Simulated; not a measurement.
With LDA (plane waves, PAW), Mo in the bcc (W type) structure (Im-3m) relaxes to a = 3.111 Å.

Electronic character: metallic (no gap).

Measured, for comparison: a (Å) 3.141 [static lattice; 0 K; as given in Daniel Mejia-Rodriguez, S. B. Trickey, Physical review. B. (2018), arXiv:1807.09216] against 3.111. The calculation is for a static lattice.

The LDA relaxation kept the symmetry of its start. The run is not spin-polarised. Scalar-relativistic: spin–orbit coupling is off unless named, which matters more the heavier the elements.

Potentials: the later of the program's two PAW sets.
